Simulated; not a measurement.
# CHAl (triplet): one geometry, many settings at scale of all distances = 2.017

Aim: run CHAl (triplet) at one geometry under a spread of methods and options, and see what each costs and gives.

Program: an electronic-structure code, Gaussian basis. Level of theory: the settings change from run to run. These are calculated values, not measurements.

17 further runs of the same task are left out: 17 that didn't finish.

## (1) The geometry

The geometry derives from a PBE0/def2-TZVP stationary point (not a proven minimum). All distances are scaled together.

3 atoms, charge 0, spin multiplicity 3.

Atoms are counted from 1 here; the program's logs count them from 0.

No contacts short enough for the rule that draws bonds.

## (2) MRCISD+Q(2,3)/STO-3G

The input, in.yaml:

```yaml
crystal:
  periodic: [false, false, false]
  atoms:
    - {symbol: Al, position_ang: [0.000000, 0.000000, 0.211987]}
    - {symbol: C, position_ang: [0.000000, 0.000000, -3.652989]}
    - {symbol: H, position_ang: [0.000000, 0.000000, 3.441002]}
basis:
  gaussian: {orbitals: STO-3G}
magnetization: {spin_polarized: false, initial_magnetization: 2}
hamiltonian: {pseudopotentials: {relativity: scalar}}
correlation: {method: fic_mrcisd_q, electrons: valence, active_space: {window: {electrons: 2, orbitals: 3}}}
accuracy: high
```

On the command line:

```console
> dft run in.yaml --threads 1 --pin off --events-out ev --progress --plain --max-ram 2393MiB
```

Output:

```text
Functional definition: HF
  name "HF"
  cite "Fock, Z. Phys. 61, 126 (1930) doi:10.1007/BF01340294"
  parent pbe
  exchange = exact_x
  correlation = 0
221 factors; integrals over basis functions are off by at most 9.6e-9 eV
mean field evaluation 1: about -7530.8595 eV, gradient 7.4e0 eV
mean field evaluation 2: about -7530.8637 eV, gradient 7.4e0 eV
mean field evaluation 4: about -7531.3096 eV, gradient 5.1e0 eV
mean field evaluation 8: about -7531.6933 eV, gradient 4.9e0 eV
mean field evaluation 16: about -7532.3563 eV, gradient 3.0e-6 eV
mean field evaluation 32: about -7528.0249 eV, gradient 1.5e1 eV
mean field evaluation 64: about -7532.3536 eV, gradient 1.0e-1 eV
mean field evaluation 96: about -7531.1430 eV, gradient 3.6e-3 eV
mean field evaluation 128: about -7532.3378 eV, gradient 3.0e-2 eV
mean field evaluation 160: about -7532.3340 eV, gradient 1.3e-2 eV
mean field -7532.35629858 eV, -276.8089883584 hartree, gradient 3.3e-9 eV, S^2 2.000000; 13 other end points of the search recorded, 0 dependent functions left out
[... 1 line left out ...]
state -7532.35629858 eV, -276.8089883584 hartree
contracted CI cycle   1: correlation 0.00000000 eV, 0.0000000000 hartree, residual 6.65e0 eV
contracted CI cycle   2: correlation -1.89689051 eV, -0.0697094404 hartree, residual 3.42e0 eV
contracted CI cycle   3: correlation -2.71518902 eV, -0.0997813561 hartree, residual 1.38e0 eV
contracted CI cycle   4: correlation -2.82928457 eV, -0.1039742901 hartree, residual 4.30e-1 eV
contracted CI cycle   5: correlation -2.83778544 eV, -0.1042866915 hartree, residual 1.63e-1 eV
contracted CI cycle   6: correlation -2.83913316 eV, -0.1043362193 hartree, residual 6.22e-2 eV
contracted CI cycle   7: correlation -2.83932064 eV, -0.1043431089 hartree, residual 2.56e-2 eV
contracted CI cycle   8: correlation -2.83935600 eV, -0.1043444086 hartree, residual 8.52e-3 eV
contracted CI cycle   9: correlation -2.83936739 eV, -0.1043448271 hartree, residual 8.68e-3 eV
contracted CI cycle  10: correlation -2.83937402 eV, -0.1043450707 hartree, residual 6.05e-3 eV
contracted CI cycle  11: correlation -2.83937593 eV, -0.1043451409 hartree, residual 1.67e-3 eV
contracted CI cycle  12: correlation -2.83937606 eV, -0.1043451457 hartree, residual 4.16e-4 eV
contracted CI cycle  13: correlation -2.83937607 eV, -0.1043451460 hartree, residual 2.05e-4 eV
contracted CI cycle  14: correlation -2.83937607 eV, -0.1043451461 hartree, residual 6.15e-5 eV
contracted CI cycle  15: correlation -2.83937607 eV, -0.1043451461 hartree, residual 3.27e-5 eV
contracted CI cycle  16: correlation -2.83937607 eV, -0.1043451461 hartree, residual 1.59e-5 eV
contracted CI cycle  17: correlation -2.83937607 eV, -0.1043451461 hartree, residual 4.71e-6 eV
contracted CI cycle  18: correlation -2.83937607 eV, -0.1043451461 hartree, residual 1.87e-6 eV
contracted CI cycle  19: correlation -2.83937607 eV, -0.1043451461 hartree, residual 6.32e-7 eV
contracted CI cycle  20: correlation -2.83937607 eV, -0.1043451461 hartree, residual 1.92e-7 eV
contracted CI cycle  21: correlation -2.83937607 eV, -0.1043451461 hartree, residual 8.51e-8 eV
contracted CI cycle  22: correlation -2.83937607 eV, -0.1043451461 hartree, residual 4.50e-8 eV
contracted CI cycle  23: correlation -2.83937607 eV, -0.1043451461 hartree, residual 3.74e-8 eV
contracted CI cycle  24: correlation -2.83937607 eV, -0.1043451461 hartree, residual 2.68e-8 eV
contracted CI cycle  25: correlation -2.83937607 eV, -0.1043451461 hartree, residual 1.38e-8 eV
state -7532.35629858 eV, -276.8089883584 hartree; corrected -7536.36425197 eV, -276.9562779289 hartree
state -7531.14301734 eV, -276.7644010951 hartree
contracted CI cycle   1: correlation 0.00000000 eV, 0.0000000000 hartree, residual 6.39e0 eV
contracted CI cycle   2: correlation -1.71738916 eV, -0.0631128876 hartree, residual 1.05e0 eV
contracted CI cycle   3: correlation -1.78613281 eV, -0.0656391702 hartree, residual 5.45e-1 eV
contracted CI cycle   4: correlation -1.81477269 eV, -0.0666916663 hartree, residual 7.58e-1 eV
[... 152 lines left out ...]
contracted CI cycle  89: correlation -1.84748891 eV, -0.0678939651 hartree, residual 1.04e-3 eV
contracted CI cycle  90: correlation -1.84748890 eV, -0.0678939650 hartree, residual 3.62e-5 eV
contracted CI cycle  91: correlation -1.84748890 eV, -0.0678939650 hartree, residual 1.53e-5 eV
contracted CI cycle  92: correlation -1.84748890 eV, -0.0678939650 hartree, residual 7.67e-6 eV
contracted CI cycle  93: correlation -1.84748890 eV, -0.0678939650 hartree, residual 2.16e-6 eV
contracted CI cycle  94: correlation -1.84748890 eV, -0.0678939650 hartree, residual 1.25e-6 eV
contracted CI cycle  95: correlation -1.84748890 eV, -0.0678939650 hartree, residual 1.23e-6 eV
contracted CI cycle  96: correlation -1.84748890 eV, -0.0678939650 hartree, residual 9.24e-6 eV
contracted CI cycle  97: correlation -1.84748890 eV, -0.0678939650 hartree, residual 1.43e-6 eV
contracted CI cycle  98: correlation -1.84748890 eV, -0.0678939650 hartree, residual 9.43e-7 eV
contracted CI cycle  99: correlation -1.84748890 eV, -0.0678939650 hartree, residual 7.68e-7 eV
contracted CI cycle 100: correlation -1.84748890 eV, -0.0678939650 hartree, residual 1.00e-6 eV
contracted CI cycle 101: correlation -1.84748890 eV, -0.0678939650 hartree, residual 2.03e-6 eV
contracted CI cycle 102: correlation -1.84748890 eV, -0.0678939650 hartree, residual 2.30e-5 eV
contracted CI cycle 103: correlation -1.84748890 eV, -0.0678939650 hartree, residual 1.00e-6 eV
contracted CI cycle 104: correlation -1.84748890 eV, -0.0678939650 hartree, residual 8.81e-7 eV
contracted CI cycle 105: correlation -1.84748890 eV, -0.0678939650 hartree, residual 9.84e-7 eV
contracted CI cycle 106: correlation -1.84748890 eV, -0.0678939650 hartree, residual 2.08e-6 eV
contracted CI cycle 107: correlation -1.84748890 eV, -0.0678939650 hartree, residual 1.34e-5 eV
contracted CI cycle 108: correlation -1.84748890 eV, -0.0678939650 hartree, residual 2.63e-6 eV
contracted CI cycle 109: correlation -1.84748890 eV, -0.0678939650 hartree, residual 1.43e-6 eV
contracted CI cycle 110: correlation -1.84748890 eV, -0.0678939650 hartree, residual 7.85e-7 eV
contracted CI cycle 111: correlation -1.84748890 eV, -0.0678939650 hartree, residual 4.09e-7 eV
contracted CI cycle 112: correlation -1.84748890 eV, -0.0678939650 hartree, residual 3.01e-7 eV
contracted CI cycle 113: correlation -1.84748890 eV, -0.0678939650 hartree, residual 2.74e-7 eV
contracted CI cycle 114: correlation -1.84748890 eV, -0.0678939650 hartree, residual 4.76e-7 eV
contracted CI cycle 115: correlation -1.84748890 eV, -0.0678939650 hartree, residual 6.28e-7 eV
contracted CI cycle 116: correlation -1.84748890 eV, -0.0678939650 hartree, residual 7.59e-7 eV
contracted CI cycle 117: correlation -1.84748890 eV, -0.0678939650 hartree, residual 8.26e-7 eV
contracted CI cycle 118: correlation -1.84748890 eV, -0.0678939650 hartree, residual 2.77e-6 eV
contracted CI cycle 119: correlation -1.84748890 eV, -0.0678939650 hartree, residual 1.09e-6 eV
contracted CI cycle 120: correlation -1.84748890 eV, -0.0678939650 hartree, residual 4.74e-7 eV
contracted CI cycle 121: correlation -1.84748890 eV, -0.0678939650 hartree, residual 3.99e-7 eV
contracted CI cycle 122: correlation -1.84748890 eV, -0.0678939650 hartree, residual 3.35e-7 eV
contracted CI cycle 123: correlation -1.84748890 eV, -0.0678939650 hartree, residual 1.64e-7 eV
contracted CI cycle 124: correlation -1.84748890 eV, -0.0678939650 hartree, residual 9.11e-8 eV
contracted CI cycle 125: correlation -1.84748890 eV, -0.0678939650 hartree, residual 7.91e-8 eV
contracted CI cycle 126: correlation -1.84748890 eV, -0.0678939650 hartree, residual 7.99e-8 eV
contracted CI cycle 127: correlation -1.84748890 eV, -0.0678939650 hartree, residual 1.06e-7 eV
contracted CI cycle 128: correlation -1.84748890 eV, -0.0678939650 hartree, residual 1.88e-7 eV
contracted CI cycle 129: correlation -1.84748890 eV, -0.0678939650 hartree, residual 4.97e-7 eV
contracted CI cycle 130: correlation -1.84748890 eV, -0.0678939650 hartree, residual 7.34e-8 eV
contracted CI cycle 131: correlation -1.84748890 eV, -0.0678939650 hartree, residual 4.25e-8 eV
contracted CI cycle 132: correlation -1.84748890 eV, -0.0678939650 hartree, residual 3.95e-8 eV
contracted CI cycle 133: correlation -1.84748890 eV, -0.0678939650 hartree, residual 5.30e-8 eV
contracted CI cycle 134: correlation -1.84748890 eV, -0.0678939650 hartree, residual 4.42e-8 eV
state -7531.12981385 eV, -276.7639158758 hartree; corrected -7533.24074763 eV, -276.8414912614 hartree
state -7532.35629858 eV, -276.8089883584 hartree; corrected -7536.36425197 eV, -276.9562779289 hartree
WARN: 1 active orbitals are nearly empty or full. The corrections depend on them more than the energy does, and are more stable in an active space without them
Total energy: -7536.36425197 eV, -276.9562779289 hartree
Relativity: scalar
```

It took 9.5 s on 1 thread of Intel Xeon at 2.50GHz, shared host.

From the report: 2 determinants; active occupations 1.00, 1.00, 0.00. The report marks this result as in doubt.

## (3) BCCD on ROHF/6-31G

The input, in.yaml:

```yaml
crystal:
  periodic: [false, false, false]
  atoms:
    - {symbol: Al, position_ang: [0.000000, 0.000000, 0.211987]}
    - {symbol: C, position_ang: [0.000000, 0.000000, -3.652989]}
    - {symbol: H, position_ang: [0.000000, 0.000000, 3.441002]}
basis:
  gaussian: {orbitals: 6-31G, point_charges: [{charge: -0.50, position_ang: [2.752, -0.914, -0.343]}]}
magnetization: {spin_polarized: false, initial_magnetization: 2}
hamiltonian: {pseudopotentials: {relativity: none}}
correlation: {method: bccd, electrons: outside_noble_gas}
```

Launched as before.

Output, cut to the lines that bear on the results:

```text
Functional definition: HF
  name "HF"
  cite "Fock, Z. Phys. 61, 126 (1930) doi:10.1007/BF01340294"
  parent pbe
[...]
297 factors; integrals over basis functions are off by at most 3.2e-4 eV
[...]
mean field -7619.76637014 eV, -280.0212492394 hartree, gradient 1.3e-7 eV, S^2 2.000000; 21 other end points of the search recorded, 0 dependent functions left out
[...]
6 core orbitals not correlated: weight in the atoms' cores, before any rotation towards them, 1.000 or more for the frozen orbitals, at most 0.000 for the correlated occupied ones
reference -7619.76637014 eV, -280.0212492394 hartree; 5, 3 occupied and 13, 15 virtual orbitals, 297 factors
second order -1.78230896 eV of doubles, -0.01859787 eV of singles
cycle   1  -3.17363195 eV  change   -7.0e-2 eV  update   7.4e-2
[...]
cycle  40  -3.10498503 eV  change   -3.6e-6 eV  update   3.9e-6
Total energy: -7622.87135516 eV, -280.1353553344 hartree
```

Run time: 27 s. Hardware: 1 thread of Intel Xeon at 2.50GHz, shared host.

From the report: correlation -3.1050 eV; largest double amplitude 0.29.

## (4) CASSCF(8,5)/6-31G

The input, in.yaml:

```yaml
crystal:
  periodic: [false, false, false]
  atoms:
    - {symbol: Al, position_ang: [0.000000, 0.000000, 0.211987]}
    - {symbol: C, position_ang: [0.000000, 0.000000, -3.652989]}
    - {symbol: H, position_ang: [0.000000, 0.000000, 3.441002]}
basis:
  gaussian: {orbitals: 6-31G}
magnetization: {spin_polarized: false, initial_magnetization: 2}
correlation: {active_space: {window: {electrons: 8, orbitals: 5}}}
output: {forces: true}
```

Same command.

Output, cut to the lines that bear on the results:

```text
Functional definition: HF
  name "HF"
  cite "Fock, Z. Phys. 61, 126 (1930) doi:10.1007/BF01340294"
  parent pbe
[...]
297 factors; integrals over basis functions are off by at most 3.2e-4 eV
[...]
mean field -7619.13065637 eV, -279.9978871894 hartree, gradient 2.6e-6 eV, S^2 2.000000; 16 other end points of the search recorded, 0 dependent functions left out
reference -7619.13065637 eV, -279.9978871894 hartree; 11, 9 occupied and 13, 15 virtual orbitals, 297 factors
state -7619.13065637 eV, -279.9978871894 hartree
[...]
Total energy: -7619.13065637 eV, -279.9978871894 hartree
Atom 0 at     0.000000     0.000000     0.211987 Å, force     0.000000     0.000000     1.839398 eV/Å
Atom 1 at     0.000000     0.000000    -3.652989 Å, force    -0.000000    -0.000000     0.002156 eV/Å
Atom 2 at     0.000000     0.000000     3.441002 Å, force    -0.000000    -0.000000    -1.841555 eV/Å
Dipole moment:    -0.000000    -0.000000    -1.178980 e Å
```

Wall time 13 s (1 thread of Intel Xeon at 2.50GHz, shared host).

From the report: 25 determinants; active occupations 2.00, 2.00, 2.00, 1.00, 1.00. With so small a space the active step adds no correlation: the energy is the mean field's.

## (5) CASCI(8,7)/STO-3G

Changes to in.yaml since step 4:

```diff
@@ -7,5 +7,4 @@
 basis:
-  gaussian: {orbitals: 6-31G}
+  gaussian: {orbitals: STO-3G}
 magnetization: {spin_polarized: false, initial_magnetization: 2}
-correlation: {active_space: {window: {electrons: 8, orbitals: 5}}}
-output: {forces: true}
+correlation: {active_space: {window: {electrons: 8, orbitals: 7}, fixed_orbitals: true}}
```

The command is unchanged.

Output, cut to the lines that bear on the results:

```text
Functional definition: HF
  name "HF"
  cite "Fock, Z. Phys. 61, 126 (1930) doi:10.1007/BF01340294"
  parent pbe
[...]
160 factors; integrals over basis functions are off by at most 5.1e-5 eV
[...]
mean field -7522.88041621 eV, -276.4607561041 hartree, gradient 3.2e-6 eV, S^2 2.000000; 13 other end points of the search recorded, 0 dependent functions left out
reference -7522.88041621 eV, -276.4607561041 hartree; 11, 9 occupied and 4, 6 virtual orbitals, 160 factors
state -7525.48945124 eV, -276.5566363730 hartree
Total energy: -7525.48945124 eV, -276.5566363730 hartree
```

Wall time 1.9 s (1 thread of Intel Xeon at 2.50GHz, shared host).

From the report: 300 determinants; active occupations 2.00, 1.95, 1.49, 1.00, 1.00, 0.51, 0.05.

(Part 1 of 2 ends here.)
